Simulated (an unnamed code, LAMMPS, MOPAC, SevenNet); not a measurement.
## Lattice parameter a of rock-salt KBr: levels of theory against measurement

Reference value: 6.541 Å (measured, low temperature, no zero-point or thermal correction; as tabulated in Doll and Stoll (1998), arXiv:cond-mat/9801031).

Problem. What do EIM, PM7 semi-empirical Hartree-Fock (MOPAC), SevenNet-l3i5, LDA, PBE, PBEsol, PBE-D3(BJ), PBE-D4, rVV10, r²SCAN, HSE06, PBE0 give, and how far is each from the reference?

Solution. 
```tsv
level (code)	value (Å)	difference (%)
EIM (LAMMPS)	6.586	+0.69
PM7 semi-empirical Hartree-Fock (MOPAC) (MOPAC)	6.783	+3.70
SevenNet-l3i5 (SevenNet)	6.710	+2.58
LDA (unnamed code)	6.372	-2.58
PBE (unnamed code)	6.705	+2.51
PBEsol (unnamed code)	6.550	+0.14
PBE-D3(BJ) (unnamed code)	6.565	+0.37
PBE-D4 (unnamed code)	6.611	+1.07
rVV10 (unnamed code)	6.550	+0.14
r²SCAN (unnamed code)	6.609	+1.04
HSE06 (unnamed code)	6.666	+1.91
PBE0 (unnamed code)	6.663	+1.87
```

Leaving aside EIM, which can be fitted to such values or carry a doubt: Nearest, and too close to rank with a margin of 0.33 % (twice that across the reference) picked here for doubts on the reference and the settings, and for temperature and zero-point motion: PBEsol (+0.14 %), rVV10 (+0.14 %), PBE-D3(BJ) (+0.37 %). Farthest off: PM7 semi-empirical Hartree-Fock (MOPAC) (+3.70 %). Within 0.5 %: PBEsol, PBE-D3(BJ), rVV10.

The reference has no zero-point or thermal correction, while the calculations are for a static lattice, so the differences are not the levels' errors alone. A static lattice is as a rule a little smaller than the measured one.  PM7 semi-empirical Hartree-Fock (MOPAC): the method was fitted mainly to molecules. PM7 semi-empirical Hartree-Fock (MOPAC): the run uses a supercell at the zone centre in place of a k mesh. Cutoffs and k meshes differ between the levels. The unnamed code's density-functional and Hartree–Fock values are scalar-relativistic unless marked +SOC, with PAW data made under PBE.

Empirical potentials (EIM) are fitted to chosen data, which need not cover the solid at hand: agreement can be built in, and what lay outside the fit can be far off. Machine-learned potentials (SevenNet-l3i5) are trained on DFT data, which may include these solids.

Differences are worked out from the printed values.

The unnamed code is a program for electronic structure.
